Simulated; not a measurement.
**BNH (doublet): wave-function methods side by side at distance B1–H3 = 1.865 Å, 6-31G**

How much of the correlation energy of BNH (doublet) does each wave-function method recover here?

Program: an electronic-structure code, Gaussian basis. Level of theory: 6-31G, core rule «outside noble gas», up to 2 orbitals frozen. These are calculated values, not measurements.

Plan: UHF; CCSD(T) on ROHF; CCSD(T) on UHF; BCCD(T) on ROHF; CISD as a restricted active space (open shells left free, so some higher excitations enter); CCSDT(Q) on ROHF; CCSDT(Q) on UHF; CISDTQ; CCSDTQ on ROHF; CASSCF and MRCISD+Q, 3 electrons in 3 orbitals; CASSCF and NEVPT2, 3 electrons in 3 orbitals; CASSCF and MRCISD+Q, 9 electrons in 9 orbitals; CASSCF and NEVPT2, 9 electrons in 9 orbitals; Full CI.

18 further runs of the same task are left out: 11 that didn't finish, 7 set aside as unsound or not needed. Runs told in other sessions of the task aren't counted.

## 1. What is computed

The geometry derives from a PBE0/def2-TZVP stationary point (not a proven minimum). One bond is set to the value named and the two fragments are kept rigid.

3 atoms, charge 0, spin multiplicity 2.

Atoms are counted from 1 here; the program's logs count them from 0.

Bond lengths: B1–N2 1.306 Å.

As a file:

```xyz
3
BHN
B     0.0000    0.0000   -0.1864
N     0.0000    0.0000   -1.4921
H     0.0000    0.0000    1.6786
```

In the tables R marks a restricted open-shell determinant and U an unrestricted one; 'pair' is the active space of 3 electrons in 3 orbitals; 'valence' is the active space of 9 electrons in 9 orbitals; energies count from the table's Hartree-Fock row.

## 2. UHF

Input file in.yaml:

```yaml
crystal:
  periodic: [false, false, false]
  atoms:
    - {symbol: B, position_ang: [0.000000, 0.000000, -0.186446]}
    - {symbol: N, position_ang: [0.000000, 0.000000, -1.492108]}
    - {symbol: H, position_ang: [0.000000, 0.000000, 1.678554]}
basis:
  gaussian: {orbitals: 6-31G}
magnetization: {spin_polarized: true, initial_magnetization: 1}
hamiltonian: {xc: hf}
output: {orbitals: {seedname: orbitals}}
```

The run is started by

```
dft run in.yaml --threads 1 --pin off --events-out ev --progress --plain --max-ram 2393MiB
```

The program printed:

```text
Functional definition: HF
  name "HF"
  cite "Fock, Z. Phys. 61, 126 (1930) doi:10.1007/BF01340294"
  parent pbe
  exchange = exact_x
  correlation = 0
290 factors; integrals over basis functions are off by at most 1.9e-4 eV
mean field evaluation 1: about -2154.0886 eV, gradient 3.1e1 eV
mean field evaluation 2: about -2154.0923 eV, gradient 3.1e1 eV
mean field evaluation 4: about -2160.8631 eV, gradient 5.6e0 eV
mean field evaluation 8: about -2162.3451 eV, gradient 1.3e0 eV
mean field evaluation 16: about -2162.5400 eV, gradient 1.8e-5 eV
mean field evaluation 32: about -2163.1208 eV, gradient 1.7e-2 eV
mean field evaluation 64: about -2162.8945 eV, gradient 1.7e0 eV
mean field evaluation 96: about -2158.9869 eV, gradient 6.8e0 eV
mean field evaluation 128: about -2159.3380 eV, gradient 5.0e0 eV
mean field evaluation 160: about -2158.1729 eV, gradient 1.8e0 eV
mean field evaluation 192: about -2161.8767 eV, gradient 5.9e-1 eV
mean field evaluation 224: about -2160.3545 eV, gradient 1.9e-2 eV
mean field -2163.12079094 eV, -79.4932228511 hartree, gradient 2.3e-6 eV, S^2 1.049980; 6 other end points of the search recorded, 0 dependent functions left out
reference -2163.12079094 eV, -79.4932228511 hartree; 7, 6 occupied and 13, 14 virtual orbitals, 290 factors
Total energy: -2163.12079094 eV, -79.4932228511 hartree
```

Run time: 0.42 s. Hardware: 1 thread of Intel Xeon at 2.80GHz, shared host.

From the report: ⟨S²⟩ of the determinant 1.050 (pure doublet: 0.75).

## 3. CCSD(T) on ROHF

Edit in.yaml of step 2 so:

```diff
@@ -8,4 +8,3 @@
   gaussian: {orbitals: 6-31G}
-magnetization: {spin_polarized: true, initial_magnetization: 1}
-hamiltonian: {xc: hf}
-output: {orbitals: {seedname: orbitals}}
+magnetization: {spin_polarized: false, initial_magnetization: 1}
+correlation: {method: ccsd_t, electrons: outside_noble_gas}
```

Launched as before.

The program printed, cut to the lines that bear on the results:

```text
Functional definition: HF
  name "HF"
  cite "Fock, Z. Phys. 61, 126 (1930) doi:10.1007/BF01340294"
  parent pbe
[...]
290 factors; integrals over basis functions are off by at most 1.9e-4 eV
[...]
mean field -2162.97616032 eV, -79.4879077738 hartree, gradient 3.1e-6 eV, S^2 0.750000; 11 other end points of the search recorded, 0 dependent functions left out
[...]
determinant -2162.97616032 eV, -79.4879077738 hartree, with singles and doubles -2167.80471353 eV, -79.6653538315 hartree
determinant -2161.79304206 eV, -79.4444289799 hartree, with singles and doubles -2167.22626174 eV, -79.6440961203 hartree
2 core orbitals not correlated: weight in the atoms' cores, before any rotation towards them, 1.000 or more for the frozen orbitals, at most 0.000 for the correlated occupied ones
reference -2162.97616032 eV, -79.4879077738 hartree; 5, 4 occupied and 13, 14 virtual orbitals, 290 factors
second order -4.09685726 eV of doubles, -0.01170993 eV of singles
cycle   1  -4.82932644 eV  change   -7.7e-4 eV  update   1.6e-3
[...]
cycle  11  -4.83096844 eV  change   -2.5e-6 eV  update   1.3e-6
perturbative correction -0.17596081 eV, -0.0064664403 hartree
Total energy: -2167.98308956 eV, -79.6719090297 hartree
```

Wall time 0.99 s (1 thread of Intel Xeon at 2.80GHz, shared host).

From the report: correlation -5.0069 eV; T1 0.027; largest double amplitude 0.16.

## 4. CCSD(T) on UHF

Edit in.yaml of step 3 so:

```diff
@@ -8,3 +8,3 @@
   gaussian: {orbitals: 6-31G}
-magnetization: {spin_polarized: false, initial_magnetization: 1}
+magnetization: {spin_polarized: true, initial_magnetization: 1}
 correlation: {method: ccsd_t, electrons: outside_noble_gas}
```

Same command.

The program printed, cut to the lines that bear on the results:

```text
Functional definition: HF
  name "HF"
  cite "Fock, Z. Phys. 61, 126 (1930) doi:10.1007/BF01340294"
  parent pbe
[...]
290 factors; integrals over basis functions are off by at most 1.9e-4 eV
[...]
mean field -2163.12079094 eV, -79.4932228511 hartree, gradient 2.3e-6 eV, S^2 1.049980; 15 other end points of the search recorded, 0 dependent functions left out
determinant -2163.12079094 eV, -79.4932228511 hartree, with singles and doubles -2167.77363772 eV, -79.6642118164 hartree
determinant -2163.11394752 eV, -79.4929713601 hartree, with singles and doubles -2167.73592230 eV, -79.6628258002 hartree
determinant -2162.54000089 eV, -79.4718792106 hartree, with singles and doubles -2167.16396895 eV, -79.6418069025 hartree
determinant -2160.40961795 eV, -79.3935890814 hartree, with singles and doubles -2164.37409544 eV, -79.5392809419 hartree
[...]
determinant -2163.12079094 eV, -79.4932228511 hartree, with singles and doubles -2167.79467299 eV, -79.6649848485 hartree
determinant -2163.11394752 eV, -79.4929713601 hartree, with singles and doubles -2167.77109221 eV, -79.6641182706 hartree
determinant -2163.02472902 eV, -79.4896926406 hartree, with singles and doubles -2167.80733591 eV, -79.6654502020 hartree
determinant -2163.02472902 eV, -79.4896926406 hartree, with singles and doubles -2167.81176361 eV, -79.6656129171 hartree
2 core orbitals not correlated: weight in the atoms' cores, before any rotation towards them, 1.000 or more for the frozen orbitals, at most 0.000 for the correlated occupied ones
reference -2163.12079094 eV, -79.4932228511 hartree; 5, 4 occupied and 13, 14 virtual orbitals, 290 factors
second order -3.79007301 eV of doubles, -0.00000000 eV of singles
cycle   1  -4.67387753 eV  change    4.5e-6 eV  update   4.4e-6
[...]
cycle   3  -4.67386715 eV  change    5.7e-6 eV  update   2.0e-6
perturbative correction -0.17724707 eV, -0.0065137098 hartree
Total energy: -2167.97190516 eV, -79.6714980106 hartree
```

Run time: 1.9 s. Hardware: 1 thread of Intel Xeon at 2.80GHz, shared host.

From the report: ⟨S²⟩ of the determinant 1.050 (pure doublet: 0.75); correlation -4.8511 eV; T1 0.066; largest double amplitude 0.15.

## 5. BCCD(T) on ROHF

Edit in.yaml of step 4 so:

```diff
@@ -8,3 +8,3 @@
   gaussian: {orbitals: 6-31G}
-magnetization: {spin_polarized: true, initial_magnetization: 1}
-correlation: {method: ccsd_t, electrons: outside_noble_gas}
+magnetization: {spin_polarized: false, initial_magnetization: 1}
+correlation: {method: bccd_t, electrons: outside_noble_gas}
```

Same command.

The program printed, cut to the lines that bear on the results:

```text
Functional definition: HF
  name "HF"
  cite "Fock, Z. Phys. 61, 126 (1930) doi:10.1007/BF01340294"
  parent pbe
[...]
290 factors; integrals over basis functions are off by at most 1.9e-4 eV
[...]
mean field -2162.97616032 eV, -79.4879077738 hartree, gradient 3.1e-6 eV, S^2 0.750000; 11 other end points of the search recorded, 0 dependent functions left out
[...]
determinant -2162.97616032 eV, -79.4879077738 hartree, with singles and doubles -2167.80471353 eV, -79.6653538315 hartree
determinant -2161.79304206 eV, -79.4444289799 hartree, with singles and doubles -2167.22626174 eV, -79.6440961203 hartree
2 core orbitals not correlated: weight in the atoms' cores, before any rotation towards them, 1.000 or more for the frozen orbitals, at most 0.000 for the correlated occupied ones
reference -2162.97616032 eV, -79.4879077738 hartree; 5, 4 occupied and 13, 14 virtual orbitals, 290 factors
second order -4.09685726 eV of doubles, -0.01170993 eV of singles
cycle   1  -4.80601787 eV  change    2.3e-2 eV  update   1.9e-2
[...]
cycle  12  -4.80183436 eV  change    2.9e-6 eV  update   7.1e-6
perturbative correction -0.20282017 eV, -0.0074535037 hartree
Total energy: -2167.98081484 eV, -79.6718254353 hartree
```

It took 1.1 s on 1 thread of Intel Xeon at 2.80GHz, shared host.

From the report: correlation -5.0047 eV; largest double amplitude 0.19.

## 6. CISD as a restricted active space (open shells left free, so some higher excitations enter)

Edit in.yaml of step 5 so:

```diff
@@ -9,2 +9,2 @@
 magnetization: {spin_polarized: false, initial_magnetization: 1}
-correlation: {method: bccd_t, electrons: outside_noble_gas}
+correlation: {active_space: {ras: {orbitals: [4, 1, 13], electrons: 9, max_holes: 2, max_particles: 2}, fixed_orbitals: true}}
```

Same command.

The program printed:

```text
Functional definition: HF
  name "HF"
  cite "Fock, Z. Phys. 61, 126 (1930) doi:10.1007/BF01340294"
  parent pbe
  exchange = exact_x
  correlation = 0
290 factors; integrals over basis functions are off by at most 1.9e-4 eV
mean field evaluation 1: about -2153.7710 eV, gradient 4.1e1 eV
mean field evaluation 2: about -2153.7746 eV, gradient 4.1e1 eV
mean field evaluation 4: about -2160.4958 eV, gradient 5.4e0 eV
mean field evaluation 8: about -2161.7781 eV, gradient 9.8e-1 eV
mean field evaluation 16: about -2161.8853 eV, gradient 8.8e-1 eV
mean field evaluation 32: about -2162.9760 eV, gradient 1.7e-1 eV
mean field evaluation 64: about -2162.9775 eV, gradient 8.2e-4 eV
mean field evaluation 96: about -2161.7930 eV, gradient 4.9e-2 eV
mean field evaluation 128: about -2161.7930 eV, gradient 1.5e-4 eV
mean field -2162.97616032 eV, -79.4879077738 hartree, gradient 3.1e-6 eV, S^2 0.750000; 11 other end points of the search recorded, 0 dependent functions left out
reference -2162.97616032 eV, -79.4879077738 hartree; 7, 6 occupied and 13, 14 virtual orbitals, 290 factors
state -2167.44138454 eV, -79.6520017374 hartree
Total energy: -2167.44138454 eV, -79.6520017374 hartree
```

It took 0.66 s on 1 thread of Intel Xeon at 2.80GHz, shared host.

From the report: 2,264 determinants.

## 7. CCSDT(Q) on ROHF

Edit in.yaml of step 6 so:

```diff
@@ -9,2 +9,2 @@
 magnetization: {spin_polarized: false, initial_magnetization: 1}
-correlation: {active_space: {ras: {orbitals: [4, 1, 13], electrons: 9, max_holes: 2, max_particles: 2}, fixed_orbitals: true}}
+correlation: {method: ccsdt_q, electrons: outside_noble_gas}
```

The command is unchanged.

The program printed, cut to the lines that bear on the results:

```text
Functional definition: HF
  name "HF"
  cite "Fock, Z. Phys. 61, 126 (1930) doi:10.1007/BF01340294"
  parent pbe
[...]
451 factors; integrals over basis functions are off by at most 8.7e-8 eV
[...]
mean field -2162.97622878 eV, -79.4879102897 hartree, gradient 3.1e-6 eV, S^2 0.750000; 11 other end points of the search recorded, 0 dependent functions left out
[...]
determinant -2162.97622878 eV, -79.4879102897 hartree, with singles and doubles -2167.80477218 eV, -79.6653559866 hartree
determinant -2161.79312536 eV, -79.4444320411 hartree, with singles and doubles -2167.22632816 eV, -79.6440985611 hartree
2 core orbitals not correlated: weight in the atoms' cores, before any rotation towards them, 1.000 or more for the frozen orbitals, at most 0.000 for the correlated occupied ones
reference -2162.97622878 eV, -79.4879102897 hartree; 5, 4 occupied and 13, 14 virtual orbitals, 451 factors
second order -4.09687910 eV of doubles, -0.01170974 eV of singles
cycle   1  -4.37629992 eV  change   -2.7e-1 eV  update   1.1e-1
[...]
cycle  22  -5.04032913 eV  change   -2.2e-7 eV  update   8.3e-7
perturbative correction -0.01280935 eV, -0.0004707349 hartree
Total energy: -2168.02936726 eV, -79.6736097038 hartree
```

Wall time 3.7 s (1 thread of Intel Xeon at 2.80GHz, shared host).

From the report: correlation -5.0531 eV; T1 0.026; largest double amplitude 0.18.

## 8. CCSDT(Q) on UHF

Edit in.yaml of step 7 so:

```diff
@@ -8,3 +8,3 @@
   gaussian: {orbitals: 6-31G}
-magnetization: {spin_polarized: false, initial_magnetization: 1}
+magnetization: {spin_polarized: true, initial_magnetization: 1}
 correlation: {method: ccsdt_q, electrons: outside_noble_gas}
```

Same command.

The program printed, cut to the lines that bear on the results:

```text
Functional definition: HF
  name "HF"
  cite "Fock, Z. Phys. 61, 126 (1930) doi:10.1007/BF01340294"
  parent pbe
[...]
451 factors; integrals over basis functions are off by at most 8.7e-8 eV
[...]
mean field -2163.12086613 eV, -79.4932256144 hartree, gradient 2.3e-6 eV, S^2 1.049987; 15 other end points of the search recorded, 0 dependent functions left out
determinant -2163.12086613 eV, -79.4932256144 hartree, with singles and doubles -2167.77369631 eV, -79.6642139694 hartree
determinant -2163.11400898 eV, -79.4929736185 hartree, with singles and doubles -2167.73598282 eV, -79.6628280244 hartree
determinant -2162.54007362 eV, -79.4718818831 hartree, with singles and doubles -2167.16403778 eV, -79.6418094319 hartree
determinant -2160.40971417 eV, -79.3935926175 hartree, with singles and doubles -2164.37416398 eV, -79.5392834606 hartree
[...]
determinant -2163.12086613 eV, -79.4932256144 hartree, with singles and doubles -2167.79473296 eV, -79.6649870522 hartree
determinant -2163.11400898 eV, -79.4929736185 hartree, with singles and doubles -2167.77115418 eV, -79.6641205479 hartree
determinant -2163.02479481 eV, -79.4896950584 hartree, with singles and doubles -2167.80739426 eV, -79.6654523463 hartree
determinant -2163.02479481 eV, -79.4896950584 hartree, with singles and doubles -2167.81182204 eV, -79.6656150643 hartree
2 core orbitals not correlated: weight in the atoms' cores, before any rotation towards them, 1.000 or more for the frozen orbitals, at most 0.000 for the correlated occupied ones
reference -2163.12086613 eV, -79.4932256144 hartree; 5, 4 occupied and 13, 14 virtual orbitals, 451 factors
second order -3.79008280 eV of doubles, -0.00000000 eV of singles
cycle   1  -3.98456764 eV  change   -1.9e-1 eV  update   1.1e-1
[...]
cycle  25  -4.89626836 eV  change   -3.5e-7 eV  update   2.4e-7
perturbative correction -0.01658142 eV, -0.0006093559 hartree
Total energy: -2168.03371591 eV, -79.6737695137 hartree
```

Run time: 4.6 s. Hardware: 1 thread of Intel Xeon at 2.80GHz, shared host.

From the report: ⟨S²⟩ of the determinant 1.050 (pure doublet: 0.75); correlation -4.9128 eV; T1 0.069; largest double amplitude 0.16.

## 9. CISDTQ

Edit in.yaml of step 8 so:

```diff
@@ -8,3 +8,3 @@
   gaussian: {orbitals: 6-31G}
-magnetization: {spin_polarized: true, initial_magnetization: 1}
-correlation: {method: ccsdt_q, electrons: outside_noble_gas}
+magnetization: {spin_polarized: false, initial_magnetization: 1}
+correlation: {active_space: {ras: {orbitals: [4, 1, 13], electrons: 9, max_holes: 4, max_particles: 4}, fixed_orbitals: true}}
```

Launched as before.

The program printed:

```text
Functional definition: HF
  name "HF"
  cite "Fock, Z. Phys. 61, 126 (1930) doi:10.1007/BF01340294"
  parent pbe
  exchange = exact_x
  correlation = 0
290 factors; integrals over basis functions are off by at most 1.9e-4 eV
mean field evaluation 1: about -2153.7710 eV, gradient 4.1e1 eV
mean field evaluation 2: about -2153.7746 eV, gradient 4.1e1 eV
mean field evaluation 4: about -2160.4958 eV, gradient 5.4e0 eV
mean field evaluation 8: about -2161.7781 eV, gradient 9.8e-1 eV
mean field evaluation 16: about -2161.8853 eV, gradient 8.8e-1 eV
mean field evaluation 32: about -2162.9760 eV, gradient 1.7e-1 eV
mean field evaluation 64: about -2162.9775 eV, gradient 8.2e-4 eV
mean field evaluation 96: about -2161.7930 eV, gradient 4.9e-2 eV
mean field evaluation 128: about -2161.7930 eV, gradient 1.5e-4 eV
mean field -2162.97616032 eV, -79.4879077738 hartree, gradient 3.1e-6 eV, S^2 0.750000; 11 other end points of the search recorded, 0 dependent functions left out
reference -2162.97616032 eV, -79.4879077738 hartree; 7, 6 occupied and 13, 14 virtual orbitals, 290 factors
state -2167.99560356 eV, -79.6723689108 hartree
Total energy: -2167.99560356 eV, -79.6723689108 hartree
```

Wall time 7.5 s (1 thread of Intel Xeon at 2.80GHz, shared host).

From the report: 257,642 determinants.

## 10. CCSDTQ on ROHF

Edit in.yaml of step 9 so:

```diff
@@ -9,2 +9,2 @@
 magnetization: {spin_polarized: false, initial_magnetization: 1}
-correlation: {active_space: {ras: {orbitals: [4, 1, 13], electrons: 9, max_holes: 4, max_particles: 4}, fixed_orbitals: true}}
+correlation: {method: ccsdtq, electrons: outside_noble_gas}
```

Same command.

The program printed, cut to the lines that bear on the results:

```text
Functional definition: HF
  name "HF"
  cite "Fock, Z. Phys. 61, 126 (1930) doi:10.1007/BF01340294"
  parent pbe
[...]
451 factors; integrals over basis functions are off by at most 8.7e-8 eV
[...]
mean field -2162.97622878 eV, -79.4879102897 hartree, gradient 3.1e-6 eV, S^2 0.750000; 11 other end points of the search recorded, 0 dependent functions left out
[...]
determinant -2162.97622878 eV, -79.4879102897 hartree, with singles and doubles -2167.80477218 eV, -79.6653559866 hartree
determinant -2161.79312536 eV, -79.4444320411 hartree, with singles and doubles -2167.22632816 eV, -79.6440985611 hartree
2 core orbitals not correlated: weight in the atoms' cores, before any rotation towards them, 1.000 or more for the frozen orbitals, at most 0.000 for the correlated occupied ones
reference -2162.97622878 eV, -79.4879102897 hartree; 5, 4 occupied and 13, 14 virtual orbitals, 451 factors
second order -4.09687910 eV of doubles, -0.01170974 eV of singles
cycle   1  -4.37629992 eV  change   -2.7e-1 eV  update   1.1e-1
[...]
cycle  26  -5.05359891 eV  change   -1.0e-7 eV  update   4.5e-7
Total energy: -2168.02982769 eV, -79.6736266241 hartree
```

It took 45 s on 1 thread of Intel Xeon at 2.80GHz, shared host; peak memory 0.33 GiB.

From the report: correlation -5.0536 eV; T1 0.025; largest double amplitude 0.18.

## 11. CASSCF and MRCISD+Q, 3 electrons in 3 orbitals

Edit in.yaml of step 10 so:

```diff
@@ -9,2 +9,2 @@
 magnetization: {spin_polarized: false, initial_magnetization: 1}
-correlation: {method: ccsdtq, electrons: outside_noble_gas}
+correlation: {method: fic_mrcisd_q, electrons: outside_noble_gas, active_space: {window: {electrons: 3, orbitals: 3}}}
```

Same command.

The program printed, cut to the lines that bear on the results:

```text
Functional definition: HF
  name "HF"
  cite "Fock, Z. Phys. 61, 126 (1930) doi:10.1007/BF01340294"
  parent pbe
[...]
290 factors; integrals over basis functions are off by at most 1.9e-4 eV
[...]
mean field -2162.97616032 eV, -79.4879077738 hartree, gradient 3.1e-6 eV, S^2 0.750000; 11 other end points of the search recorded, 0 dependent functions left out
reference -2162.97616032 eV, -79.4879077738 hartree; 7, 6 occupied and 13, 14 virtual orbitals, 290 factors
state -2164.00299525 eV, -79.5256432616 hartree
contracted CI cycle   1: correlation 0.00000000 eV, 0.0000000000 hartree, residual 1.53e1 eV
contracted CI cycle   2: correlation -3.43246448 eV, -0.1261407431 hartree, residual 2.78e0 eV
contracted CI cycle   3: correlation -3.63511055 eV, -0.1335878486 hartree, residual 1.15e0 eV
contracted CI cycle   4: correlation -3.66195507 eV, -0.1345743665 hartree, residual 3.86e-1 eV
[...]
contracted CI cycle   3: correlation -3.78015611 eV, -0.1389181749 hartree, residual 1.16e0 eV
contracted CI cycle   4: correlation -3.81032987 eV, -0.1400270401 hartree, residual 3.56e-1 eV
contracted CI cycle   5: correlation -3.81311241 eV, -0.1401292963 hartree, residual 1.39e-1 eV
contracted CI cycle   6: correlation -3.81355627 eV, -0.1401456079 hartree, residual 4.86e-2 eV
contracted CI cycle   7: correlation -3.81362226 eV, -0.1401480332 hartree, residual 1.92e-2 eV
contracted CI cycle   8: correlation -3.81363120 eV, -0.1401483616 hartree, residual 7.54e-3 eV
contracted CI cycle   9: correlation -3.81363231 eV, -0.1401484025 hartree, residual 2.78e-3 eV
contracted CI cycle  10: correlation -3.81363249 eV, -0.1401484089 hartree, residual 9.33e-4 eV
state -2163.75519259 eV, -79.5165366819 hartree; corrected -2167.97460201 eV, -79.6715971179 hartree
state -2164.00299525 eV, -79.5256432616 hartree; corrected -2167.97595779 eV, -79.6716469419 hartree
[...]
Total energy: -2167.97595779 eV, -79.6716469419 hartree
```

Wall time 1.1 s (1 thread of Intel Xeon at 2.80GHz, shared host).

From the report: 5 determinants; active occupations 1.88, 1.00, 0.12.

(Continued in part 2 of 2.)
